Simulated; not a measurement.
# BSiHO+ (doublet): inputs that go wrong

2 inputs are run for BSiHO+ (doublet) as typed; the log has to tell whether the result can be used and what must change.

Program: an electronic-structure code, Gaussian basis. Level of theory: the settings change from run to run. These are calculated values, not measurements.

23 further runs of the same task are left out: 8 that didn't finish, 15 set aside as unsound or not needed.

## Step 1: The system

The geometry is a PBE0/def2-TZVP stationary point (not a proven minimum) of the parent state, kept for this charge and spin.

4 atoms, charge 1, spin multiplicity 2.

Atoms are counted from 1 here; the program's logs count them from 0.

Bond lengths: B1–Si2 1.800 Å, B1–H4 1.175 Å, Si2–O3 1.513 Å. Angles: Si2–B1–H4 180.0°, B1–Si2–O3 180.0°.

## Step 2: Input 1

Input file in.yaml:

```yaml
crystal:
  periodic: [false, false, false]
  atoms:
    - {symbol: B, position_ang: [0.000000, 0.000000, 0.984275]}
    - {symbol: Si, position_ang: [0.000000, 0.000000, -0.815325]}
    - {symbol: O, position_ang: [0.000000, 0.000000, -2.328425]}
    - {symbol: H, position_ang: [0.000000, 0.000000, 2.159475]}
basis:
  gaussian: {orbitals: def2-mTZVP}
total_charge: 1
magnetization: {spin_polarized: false, initial_magnetization: 1}
correlation: {active_space: {window: {electrons: 3, orbitals: 3}, states: [{multiplicity: 2, weights: [1, 1]}], root: 2}}
scf: {lower_state_search: off}
```

Launch:

```
> dft run in.yaml --threads 1 --pin off --events-out ev --progress --plain --max-ram 2393MiB
```

Output:

```text
Error: the active space averages no state 2, counted from zero
```

Run time: 0.03 s. Hardware: 1 thread of Arm Neoverse V2, shared host.

What is wrong: The run was refused. The root asked for lies beyond the states averaged. Cure: average more states or name a lower root.

## Step 3: Input 2

Input file in.yaml:

```yaml
crystal:
  periodic: [false, false, false]
  atoms:
    - {symbol: B, position_ang: [0.000000, 0.000000, 0.984275]}
    - {symbol: Si, position_ang: [0.000000, 0.000000, -0.815325]}
    - {symbol: O, position_ang: [0.000000, 0.000000, -2.328425]}
    - {symbol: H, position_ang: [0.000000, 0.000000, 2.159475]}
basis:
  gaussian: {orbitals: cc-pVDZ, point_charges: [{charge: 1.00, position_ang: [3.568, -0.519, 0.237]}]}
total_charge: 1
magnetization: {spin_polarized: false, initial_magnetization: 1}
correlation: {active_space: {ras: {orbitals: [13, 1, 37], electrons: 28, max_holes: 2, max_particles: 2}, fixed_orbitals: true}}
output: {forces: true}
```

Launched as before.

Output:

```text
Functional definition: HF
  name "HF"
  cite "Fock, Z. Phys. 61, 126 (1930) doi:10.1007/BF01340294"
  parent pbe
  exchange = exact_x
  correlation = 0
489 factors; integrals over basis functions are off by at most 1.2e-3 eV
mean field evaluation 1: about -10558.5809 eV, gradient 7.2e1 eV
mean field evaluation 2: about -10558.6511 eV, gradient 7.2e1 eV
mean field evaluation 4: about -10569.8480 eV, gradient 1.8e1 eV
mean field evaluation 8: about -10571.1702 eV, gradient 8.8e-1 eV
mean field evaluation 16: about -10571.1785 eV, gradient 2.2e-6 eV
mean field evaluation 32: about -10571.1218 eV, gradient 1.3e0 eV
mean field evaluation 64: about -10568.8152 eV, gradient 2.5e0 eV
mean field evaluation 96: about -10569.6412 eV, gradient 6.5e-1 eV
mean field evaluation 128: about -10566.5040 eV, gradient 6.6e0 eV
mean field evaluation 160: about -10571.1683 eV, gradient 1.0e0 eV
mean field -10571.17850752 eV, -388.4836447493 hartree, gradient 2.1e-6 eV, S^2 0.750000; 10 other end points of the search recorded, 0 dependent functions left out
reference -10571.17850752 eV, -388.4836447493 hartree; 14, 13 occupied and 37, 38 virtual orbitals, 489 factors
Error: 28 electrons in 51 orbitals form no window around the highest filled level of the reference
```

Run time: 1.4 s. Hardware: 1 thread of Arm Neoverse V2, shared host.

Diagnosis: The run stopped with an error. The electron count of the restricted space is wrong. Cure: count the correlated electrons again.

## Step 4: How the runs ended

| input | level | ended | cause | time |
| --- | --- | --- | --- | --- |
| 1 | CASSCF(3,3)/def2-mTZVP | refused | the root asked for lies beyond the states averaged | 0.03 s |
| 2 | CISD/cc-pVDZ | stopped by an error | the electron count of the restricted space is wrong | 1.4 s |

1 refused, 1 stopped by an error.
